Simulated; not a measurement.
# BNHS (quartet): correlated methods under varied settings

What do other methods and options give for BNHS (quartet) at this geometry, and how long do they take?

Program: an electronic-structure code, Gaussian basis. Level of theory: the settings change from run to run. These are calculated values, not measurements.

32 further runs of the same task are left out: 6 for a known fault of the program, 14 that didn't finish, 12 set aside as unsound or not needed. Runs told in other sessions of the task aren't counted.

## Step 1: What is computed

The geometry is a PBE0/def2-TZVP stationary point (not a proven minimum).

4 atoms, charge 0, spin multiplicity 4.

Atoms are counted from 1 here; the program's logs count them from 0.

Bond lengths: B1–N2 1.414 Å, B1–H4 1.195 Å, N2–S3 1.539 Å. Angles: N2–B1–H4 123.0°, B1–N2–S3 128.1°.

## Step 2: HF (ROHF)/cc-pVDZ

Input file in.yaml:

```yaml
crystal:
  periodic: [false, false, false]
  atoms:
    - {symbol: B, position_ang: [0.000000, -0.350038, 1.730287]}
    - {symbol: N, position_ang: [0.000000, 0.423569, 0.546386]}
    - {symbol: S, position_ang: [0.000000, -0.071192, -0.910810]}
    - {symbol: H, position_ang: [0.000000, 0.133189, 2.823497]}
basis:
  gaussian: {orbitals: cc-pVDZ}
magnetization: {spin_polarized: false, initial_magnetization: 3}
hamiltonian: {xc: hf}
scf: {lower_state_search: full}
output: {orbitals: {seedname: orbitals}}
```

Command:

```
$ dft run in.yaml --threads 1 --pin off --events-out ev --progress --plain --max-ram 2393MiB
```

Standard output:

```text
Functional definition: HF
  name "HF"
  cite "Fock, Z. Phys. 61, 126 (1930) doi:10.1007/BF01340294"
  parent pbe
  exchange = exact_x
  correlation = 0
505 factors; integrals over basis functions are off by at most 9.9e-4 eV
mean field evaluation 1: about -12981.7762 eV, gradient 2.0e1 eV
mean field evaluation 2: about -12981.8875 eV, gradient 2.0e1 eV
mean field evaluation 4: about -12983.5395 eV, gradient 4.8e0 eV
mean field evaluation 8: about -12983.6343 eV, gradient 2.7e-1 eV
mean field evaluation 16: about -12916.5084 eV, gradient 1.0e2 eV
mean field evaluation 32: about -12982.9400 eV, gradient 8.4e0 eV
mean field evaluation 64: about -12983.4907 eV, gradient 1.4e0 eV
mean field evaluation 96: about -12912.0780 eV, gradient 1.2e2 eV
mean field evaluation 128: about -12828.4961 eV, gradient 2.1e2 eV
mean field evaluation 160: about -12983.6365 eV, gradient 2.4e-4 eV
mean field evaluation 192: about -12983.6351 eV, gradient 1.3e-1 eV
mean field evaluation 224: about -12981.3424 eV, gradient 2.0e1 eV
mean field evaluation 256: about -12983.6365 eV, gradient 1.9e-3 eV
mean field -12983.63651586 eV, -477.1398413328 hartree, gradient 2.4e-5 eV, S^2 3.750000; 6 other end points of the search recorded, 0 dependent functions left out
reference -12983.63651586 eV, -477.1398413328 hartree; 16, 13 occupied and 35, 38 virtual orbitals, 505 factors
Total energy: -12983.63651586 eV, -477.1398413328 hartree
```

It took 1.6 s on 1 thread of AMD EPYC 7B13, shared host.

## Step 3: CCSDT on ROHF/STO-3G

in.yaml, as its differences from that of step 2:

```diff
@@ -8,6 +8,5 @@
 basis:
-  gaussian: {orbitals: cc-pVDZ}
+  gaussian: {orbitals: STO-3G}
 magnetization: {spin_polarized: false, initial_magnetization: 3}
-hamiltonian: {xc: hf}
-scf: {lower_state_search: full}
-output: {orbitals: {seedname: orbitals}}
+correlation: {method: ccsdt, electrons: outside_noble_gas}
+scf: {omitted_lower_state_checks: [cluster_reference]}
```

Launched as before.

Standard output:

```text
Functional definition: HF
  name "HF"
  cite "Fock, Z. Phys. 61, 126 (1930) doi:10.1007/BF01340294"
  parent pbe
  exchange = exact_x
  correlation = 0
these checks for a lower state are left out or cut short: cluster_reference
344 factors; integrals over basis functions are off by at most 4.3e-8 eV
mean field evaluation 1: about -12835.6616 eV, gradient 1.0e1 eV
mean field evaluation 2: about -12835.7312 eV, gradient 1.0e1 eV
mean field evaluation 4: about -12836.7042 eV, gradient 2.4e0 eV
mean field evaluation 8: about -12836.7382 eV, gradient 5.5e-2 eV
mean field evaluation 16: about -12836.7390 eV, gradient 1.2e-6 eV
mean field evaluation 32: about -12836.7199 eV, gradient 1.4e-1 eV
mean field -12836.73898326 eV, -471.7414565805 hartree, gradient 1.2e-6 eV, S^2 3.750000; 4 other end points of the search recorded, 0 dependent functions left out
7 core orbitals not correlated: weight in the atoms' cores, before any rotation towards them, 1.000 or more for the frozen orbitals, at most 0.000 for the correlated occupied ones
reference -12836.73898326 eV, -471.7414565805 hartree; 9, 6 occupied and 4, 7 virtual orbitals, 344 factors
second order -2.91054765 eV of doubles, -0.02205072 eV of singles
cycle   1  -3.22945880 eV  change   -3.0e-1 eV  update   8.4e-2
cycle   2  -3.51113486 eV  change   -2.8e-1 eV  update   4.2e-2
cycle   3  -3.65134558 eV  change   -1.4e-1 eV  update   2.8e-2
cycle   4  -3.66451773 eV  change   -1.3e-2 eV  update   1.2e-2
cycle   5  -3.66212480 eV  change    2.4e-3 eV  update   6.1e-3
cycle   6  -3.66500718 eV  change   -2.9e-3 eV  update   2.7e-3
cycle   7  -3.66415997 eV  change    8.5e-4 eV  update   1.2e-3
cycle   8  -3.66453180 eV  change   -3.7e-4 eV  update   6.3e-4
cycle   9  -3.66514926 eV  change   -6.2e-4 eV  update   3.0e-4
cycle  10  -3.66511727 eV  change    3.2e-5 eV  update   1.4e-4
cycle  11  -3.66519714 eV  change   -8.0e-5 eV  update   6.6e-5
cycle  12  -3.66519489 eV  change    2.2e-6 eV  update   2.7e-5
cycle  13  -3.66519950 eV  change   -4.6e-6 eV  update   1.1e-5
cycle  14  -3.66520696 eV  change   -7.5e-6 eV  update   5.0e-6
cycle  15  -3.66520892 eV  change   -2.0e-6 eV  update   2.1e-6
cycle  16  -3.66520711 eV  change    1.8e-6 eV  update   1.0e-6
cycle  17  -3.66520658 eV  change    5.3e-7 eV  update   6.0e-7
Total energy: -12840.40418983 eV, -471.8761504378 hartree
Checks for a lower state left out: cluster_reference
```

It took 1.4 s on 1 thread of AMD EPYC 7B13, shared host.

From the report: correlation -3.6652 eV; T1 0.032; largest double amplitude 0.14.

## Step 4: CCSD on ROHF/6-31G

in.yaml, as its differences from that of step 3:

```diff
@@ -8,5 +8,5 @@
 basis:
-  gaussian: {orbitals: STO-3G}
+  gaussian: {orbitals: 6-31G, point_charges: [{charge: -1.00, position_ang: [3.238, 0.753, 0.399]}]}
 magnetization: {spin_polarized: false, initial_magnetization: 3}
-correlation: {method: ccsdt, electrons: outside_noble_gas}
+correlation: {method: ccsd, electrons: all}
 scf: {omitted_lower_state_checks: [cluster_reference]}
```

Launched as before.

Standard output:

```text
Functional definition: HF
  name "HF"
  cite "Fock, Z. Phys. 61, 126 (1930) doi:10.1007/BF01340294"
  parent pbe
  exchange = exact_x
  correlation = 0
these checks for a lower state are left out or cut short: cluster_reference
430 factors; integrals over basis functions are off by at most 2.6e-4 eV
mean field evaluation 1: about -12979.2557 eV, gradient 1.6e1 eV
mean field evaluation 2: about -12979.3664 eV, gradient 1.6e1 eV
mean field evaluation 4: about -12980.7383 eV, gradient 4.0e0 eV
mean field evaluation 8: about -12980.8174 eV, gradient 5.5e-1 eV
mean field evaluation 16: about -12980.8382 eV, gradient 9.5e-4 eV
mean field evaluation 32: about -12980.7833 eV, gradient 5.6e-1 eV
mean field -12980.83823482 eV, -477.0370064014 hartree, gradient 2.3e-6 eV, S^2 3.750000; 4 other end points of the search recorded, 0 dependent functions left out
reference -12980.83823482 eV, -477.0370064014 hartree; 16, 13 occupied and 17, 20 virtual orbitals, 430 factors
second order -5.39387744 eV of doubles, -0.13004495 eV of singles
cycle   1  -5.53655557 eV  change   -9.6e-3 eV  update   9.3e-2
cycle   2  -5.84295937 eV  change   -3.1e-1 eV  update   4.0e-2
cycle   3  -5.93937589 eV  change   -9.6e-2 eV  update   2.5e-2
cycle   4  -5.93756252 eV  change    1.8e-3 eV  update   1.0e-2
cycle   5  -5.93767132 eV  change   -1.1e-4 eV  update   3.6e-3
cycle   6  -5.93665455 eV  change    1.0e-3 eV  update   1.6e-3
cycle   7  -5.93722860 eV  change   -5.7e-4 eV  update   8.7e-4
cycle   8  -5.93720666 eV  change    2.2e-5 eV  update   5.1e-4
cycle   9  -5.93736365 eV  change   -1.6e-4 eV  update   2.5e-4
cycle  10  -5.93734134 eV  change    2.2e-5 eV  update   8.4e-5
cycle  11  -5.93734565 eV  change   -4.3e-6 eV  update   3.4e-5
Total energy: -12986.77558046 eV, -477.2551998294 hartree
Checks for a lower state left out: cluster_reference
```

It took 1.2 s on 1 thread of AMD EPYC 7B13, shared host.

From the report: correlation -5.9373 eV; T1 0.026; largest double amplitude 0.09.

## Step 5: MP2 on UHF/cc-pVDZ

Input file in.yaml:

```yaml
crystal:
  periodic: [false, false, false]
  atoms:
    - {symbol: B, position_ang: [0.000000, -0.350038, 1.730287]}
    - {symbol: N, position_ang: [0.000000, 0.423569, 0.546386]}
    - {symbol: S, position_ang: [0.000000, -0.071192, -0.910810]}
    - {symbol: H, position_ang: [0.000000, 0.133189, 2.823497]}
basis:
  gaussian: {orbitals: cc-pVDZ, fitting: {mean_field: def2-universal-jkfit}}
magnetization: {spin_polarized: true, initial_magnetization: 3}
correlation: {method: mp2, electrons: valence}
accuracy: high
```

Launched as before.

Standard output:

```text
Functional definition: HF
  name "HF"
  cite "Fock, Z. Phys. 61, 126 (1930) doi:10.1007/BF01340294"
  parent pbe
  exchange = exact_x
  correlation = 0
298 factors; integrals over basis functions are off by at most 2.6e-1 eV
mean field evaluation 1: about -12982.0311 eV, gradient 1.6e1 eV
mean field evaluation 2: about -12983.3350 eV, gradient 1.0e1 eV
mean field evaluation 4: about -12983.9515 eV, gradient 8.5e-1 eV
mean field evaluation 8: about -12983.9686 eV, gradient 2.0e-6 eV
mean field evaluation 16: about -12983.9196 eV, gradient 7.4e-1 eV
mean field -12983.96855437 eV, -477.1520435231 hartree, gradient 2.8e-8 eV, S^2 3.783799; 2 other end points of the search recorded, 0 dependent functions left out
7 core orbitals not correlated: weight in the atoms' cores, before any rotation towards them, 1.000 or more for the frozen orbitals, at most 0.000 for the correlated occupied ones
reference -12983.96855437 eV, -477.1520435231 hartree; 9, 6 occupied and 35, 38 virtual orbitals, 298 factors
second order -8.87835844 eV of doubles, -0.00000000 eV of singles
Total energy: -12992.84691280 eV, -477.4783171776 hartree
```

Wall time 0.45 s (1 thread of AMD EPYC 7B13, shared host).

From the report: ⟨S²⟩ of the determinant 3.784 (pure quartet: 3.75).

## Step 6: HF (ROHF)/cc-pVDZ

Input file in.yaml:

```yaml
crystal:
  periodic: [false, false, false]
  atoms:
    - {symbol: B, position_ang: [0.000000, -0.350038, 1.730287]}
    - {symbol: N, position_ang: [0.000000, 0.423569, 0.546386]}
    - {symbol: S, position_ang: [0.000000, -0.071192, -0.910810]}
    - {symbol: H, position_ang: [0.000000, 0.133189, 2.823497]}
basis:
  gaussian: {orbitals: cc-pVDZ}
magnetization: {spin_polarized: false, initial_magnetization: 3}
hamiltonian: {xc: hf}
scf: {lower_state_search: off}
output: {orbitals: {seedname: orbitals}}
```

The command is unchanged.

Standard output:

```text
Functional definition: HF
  name "HF"
  cite "Fock, Z. Phys. 61, 126 (1930) doi:10.1007/BF01340294"
  parent pbe
  exchange = exact_x
  correlation = 0
these checks for a lower state are left out or cut short: stability, starts, cluster_reference, orbital_swaps, neighbouring_geometries, increment
505 factors; integrals over basis functions are off by at most 9.9e-4 eV
mean field evaluation 1: about -12981.7762 eV, gradient 2.0e1 eV
mean field evaluation 2: about -12981.8875 eV, gradient 2.0e1 eV
mean field evaluation 4: about -12983.5395 eV, gradient 4.8e0 eV
mean field evaluation 8: about -12983.6343 eV, gradient 2.7e-1 eV
mean field evaluation 16: about -12983.6365 eV, gradient 3.4e-6 eV
mean field -12983.63651586 eV, -477.1398413328 hartree, gradient 3.4e-6 eV, S^2 3.750000; 0 other end points of the search recorded, 0 dependent functions left out
reference -12983.63651586 eV, -477.1398413328 hartree; 16, 13 occupied and 35, 38 virtual orbitals, 505 factors
Total energy: -12983.63651586 eV, -477.1398413328 hartree
Checks for a lower state left out: stability, starts, cluster_reference, orbital_swaps, neighbouring_geometries, increment
```

It took 0.33 s on 1 thread of AMD EPYC 7B13, shared host.

## Step 7: HF (UHF)/cc-pVDZ

in.yaml, as its differences from that of step 6:

```diff
@@ -8,6 +8,6 @@
 basis:
-  gaussian: {orbitals: cc-pVDZ}
-magnetization: {spin_polarized: false, initial_magnetization: 3}
+  gaussian: {orbitals: cc-pVDZ, point_charges: [{charge: -0.50, position_ang: [3.760, 0.320, 0.966]}]}
+magnetization: {spin_polarized: true, initial_magnetization: 3}
 hamiltonian: {xc: hf}
-scf: {lower_state_search: off}
+accuracy: high
 output: {orbitals: {seedname: orbitals}}
```

Launched as before.

Standard output:

```text
Functional definition: HF
  name "HF"
  cite "Fock, Z. Phys. 61, 126 (1930) doi:10.1007/BF01340294"
  parent pbe
  exchange = exact_x
  correlation = 0
1099 factors; integrals over basis functions are off by at most 3.4e-9 eV
mean field evaluation 1: about -12982.0394 eV, gradient 1.6e1 eV
mean field evaluation 2: about -12982.1354 eV, gradient 1.6e1 eV
mean field evaluation 4: about -12983.8897 eV, gradient 3.2e0 eV
mean field evaluation 8: about -12984.0076 eV, gradient 2.2e-1 eV
mean field evaluation 16: about -12984.0095 eV, gradient 7.0e-7 eV
mean field evaluation 32: about -12978.3636 eV, gradient 1.3e1 eV
mean field evaluation 64: about -12980.2337 eV, gradient 8.0e0 eV
mean field -12984.00954381 eV, -477.1535498572 hartree, gradient 2.4e-8 eV, S^2 3.784550; 0 other end points of the search recorded, 0 dependent functions left out
reference -12984.00954381 eV, -477.1535498572 hartree; 16, 13 occupied and 35, 38 virtual orbitals, 1099 factors
Total energy: -12984.00954381 eV, -477.1535498572 hartree
```

Run time: 1.3 s. Hardware: 1 thread of AMD EPYC 7B13, shared host.

From the report: ⟨S²⟩ of the determinant 3.785 (pure quartet: 3.75).

## Step 8: HF (UHF)/STO-3G

in.yaml, as its differences from that of step 7:

```diff
@@ -8,6 +8,5 @@
 basis:
-  gaussian: {orbitals: cc-pVDZ, point_charges: [{charge: -0.50, position_ang: [3.760, 0.320, 0.966]}]}
+  gaussian: {orbitals: STO-3G}
 magnetization: {spin_polarized: true, initial_magnetization: 3}
 hamiltonian: {xc: hf}
-accuracy: high
 output: {orbitals: {seedname: orbitals}}
```

The command is unchanged.

Standard output:

```text
Functional definition: HF
  name "HF"
  cite "Fock, Z. Phys. 61, 126 (1930) doi:10.1007/BF01340294"
  parent pbe
  exchange = exact_x
  correlation = 0
242 factors; integrals over basis functions are off by at most 4.6e-5 eV
mean field evaluation 1: about -12835.6217 eV, gradient 8.9e0 eV
mean field evaluation 2: about -12835.6913 eV, gradient 8.9e0 eV
mean field evaluation 4: about -12836.7095 eV, gradient 2.0e0 eV
mean field evaluation 8: about -12836.7757 eV, gradient 9.1e-2 eV
mean field evaluation 16: about -12836.7769 eV, gradient 1.4e-5 eV
mean field evaluation 32: about -12836.7751 eV, gradient 4.0e-2 eV
mean field evaluation 64: about -12835.0242 eV, gradient 6.6e0 eV
mean field evaluation 96: about -12836.7769 eV, gradient 1.8e-3 eV
mean field -12836.77690155 eV, -471.7428500522 hartree, gradient 8.6e-6 eV, S^2 3.754252; 1 other end points of the search recorded, 0 dependent functions left out
reference -12836.77690155 eV, -471.7428500522 hartree; 16, 13 occupied and 4, 7 virtual orbitals, 242 factors
Total energy: -12836.77690155 eV, -471.7428500522 hartree
```

Wall time 0.18 s (1 thread of AMD EPYC 7B13, shared host).

From the report: ⟨S²⟩ of the determinant 3.754 (pure quartet: 3.75).

## Step 9: NEVPT2(7,7)/6-31G

Input file in.yaml:

```yaml
crystal:
  periodic: [false, false, false]
  atoms:
    - {symbol: B, position_ang: [0.000000, -0.350038, 1.730287]}
    - {symbol: N, position_ang: [0.000000, 0.423569, 0.546386]}
    - {symbol: S, position_ang: [0.000000, -0.071192, -0.910810]}
    - {symbol: H, position_ang: [0.000000, 0.133189, 2.823497]}
basis:
  gaussian: {orbitals: 6-31G}
magnetization: {spin_polarized: false, initial_magnetization: 3}
hamiltonian: {pseudopotentials: {relativity: none}}
correlation: {method: sc_nevpt2, electrons: outside_noble_gas, active_space: {window: {electrons: 7, orbitals: 7}, states: [{multiplicity: 4, weights: [1, 1]}, {multiplicity: 6, weights: [1]}], root: 0}}
```

The command is unchanged.

Standard output:

```text
Functional definition: HF
  name "HF"
  cite "Fock, Z. Phys. 61, 126 (1930) doi:10.1007/BF01340294"
  parent pbe
  exchange = exact_x
  correlation = 0
736 factors; integrals over basis functions are off by at most 9.4e-8 eV
mean field evaluation 1: about -12979.1163 eV, gradient 1.8e1 eV
mean field evaluation 2: about -12979.1221 eV, gradient 1.8e1 eV
mean field evaluation 4: about -12980.6011 eV, gradient 3.8e0 eV
mean field evaluation 8: about -12980.6673 eV, gradient 2.1e-1 eV
mean field evaluation 16: about -12980.4586 eV, gradient 1.5e0 eV
mean field evaluation 32: about -12980.6161 eV, gradient 6.0e-1 eV
mean field -12980.66807951 eV, -477.0307533091 hartree, gradient 2.4e-6 eV, S^2 3.750000; 4 other end points of the search recorded, 0 dependent functions left out
reference -12980.66807951 eV, -477.0307533091 hartree; 16, 13 occupied and 17, 20 virtual orbitals, 736 factors
state -12981.58671583 eV, -477.0645125713 hartree
state -12978.93080619 eV, -476.9669096921 hartree
state -12981.58671583 eV, -477.0645125713 hartree; corrected -12985.90437639 eV, -477.2231836702 hartree
state -12978.93080619 eV, -476.9669096921 hartree; corrected -12983.27272908 eV, -477.1264724152 hartree
state -12974.21476990 eV, -476.7935985552 hartree
state -12974.21476990 eV, -476.7935985552 hartree; corrected -12978.13605338 eV, -476.9377030650 hartree
Total energy: -12985.90437639 eV, -477.2231836702 hartree
```

Run time: 4.6 s. Hardware: 1 thread of AMD EPYC 7B13, shared host.

From the report: 441 determinants; active occupations (of the averaged states) 1.95, 1.60, 1.06, 1.02, 0.72, 0.64, 0.01.

## Step 10: MP2 on ROHF/cc-pVDZ

Input file in.yaml:

```yaml
crystal:
  periodic: [false, false, false]
  atoms:
    - {symbol: B, position_ang: [0.000000, -0.350038, 1.730287]}
    - {symbol: N, position_ang: [0.000000, 0.423569, 0.546386]}
    - {symbol: S, position_ang: [0.000000, -0.071192, -0.910810]}
    - {symbol: H, position_ang: [0.000000, 0.133189, 2.823497]}
basis:
  gaussian: {orbitals: cc-pVDZ, point_charges: [{charge: 0.50, position_ang: [4.723, 0.879, 0.792]}]}
magnetization: {spin_polarized: false, initial_magnetization: 3}
correlation: {method: mp2, electrons: all}
accuracy: high
scf: {lower_state_search: full}
```

The command is unchanged.

Standard output:

```text
Functional definition: HF
  name "HF"
  cite "Fock, Z. Phys. 61, 126 (1930) doi:10.1007/BF01340294"
  parent pbe
  exchange = exact_x
  correlation = 0
1099 factors; integrals over basis functions are off by at most 3.4e-9 eV
mean field evaluation 1: about -12981.7627 eV, gradient 2.1e1 eV
mean field evaluation 2: about -12981.8573 eV, gradient 2.1e1 eV
mean field evaluation 4: about -12983.5492 eV, gradient 4.8e0 eV
mean field evaluation 8: about -12983.6431 eV, gradient 2.9e-1 eV
mean field evaluation 16: about -12983.6454 eV, gradient 1.8e-8 eV
mean field evaluation 32: about -12983.5692 eV, gradient 9.2e-1 eV
mean field evaluation 64: about -12891.3961 eV, gradient 1.3e2 eV
mean field evaluation 96: about -12919.8968 eV, gradient 9.0e1 eV
mean field evaluation 128: about -12938.0366 eV, gradient 1.2e2 eV
mean field evaluation 160: about -12983.6445 eV, gradient 1.1e-1 eV
mean field evaluation 192: about -12927.3122 eV, gradient 7.5e1 eV
mean field evaluation 224: about -12983.6371 eV, gradient 2.4e-1 eV
mean field -12983.64542749 eV, -477.1401688292 hartree, gradient 3.4e-8 eV, S^2 3.750000; 10 other end points of the search recorded, 0 dependent functions left out
mean field evaluation 256: about -12983.6767 eV, gradient 1.9e0 eV
reference -12983.64542749 eV, -477.1401688292 hartree; 16, 13 occupied and 35, 38 virtual orbitals, 1099 factors
second order -9.50502062 eV of doubles, -0.19122492 eV of singles
Total energy: -12993.34167302 eV, -477.4964992802 hartree
```

Run time: 3.3 s. Hardware: 1 thread of AMD EPYC 7B13, shared host.

## Step 11: The runs in one table

Where basis and cores are those of an earlier UCCSDT(Q)/cc-pVDZ run (-12994.0117 eV), and the records show the same count of frozen orbitals and kind of state, the miss against it is given; a blank cell means that this couldn't be shown.

| level | correlated | functions | energy (eV) | from UCCSDT(Q) (meV) | time |
| --- | --- | --- | --- | --- | --- |
| HF (ROHF)/cc-pVDZ |  | 51 | -12983.6365 | 10375.2 | 1.6 s |
| CCSDT on ROHF/STO-3G | outside noble gas | 20 | -12840.4042 |  | 1.4 s |
| CCSD on ROHF/6-31G (beside a point charge) | all | 33 | -12986.7756 |  | 1.2 s |
| MP2 on UHF/cc-pVDZ | valence | 51 | -12992.8469 | 1164.8 | 0.45 s |
| HF (ROHF)/cc-pVDZ |  | 51 | -12983.6365 | 10375.2 | 0.33 s |
| HF (UHF)/cc-pVDZ (beside a point charge) |  | 51 | -12984.0095 |  | 1.3 s |
| HF (UHF)/STO-3G |  | 20 | -12836.7769 |  | 0.18 s |
| NEVPT2(7,7)/6-31G (lowest root of an average) | outside noble gas | 33 | -12985.9044 |  | 4.6 s |
| MP2 on ROHF/cc-pVDZ (beside a point charge) | all | 51 | -12993.3417 |  | 3.3 s |

## Step 12: Summary of results

| quantity | value |
| --- | --- |
| runs | 9 |
| quickest | HF (UHF)/STO-3G, 0.18 s |
| slowest | NEVPT2(7,7)/6-31G (lowest root of an average), 4.6 s |

What this shows: Total energies in different bases, with other cores or another treatment of relativity can't be set against each other. NEVPT2(7,7)/6-31G (lowest root of an average) took 26 times as long as HF (UHF)/STO-3G; the jobs differ in more than the method. Hartree-Fock, CASSCF and CASCI lack dynamic correlation by design.
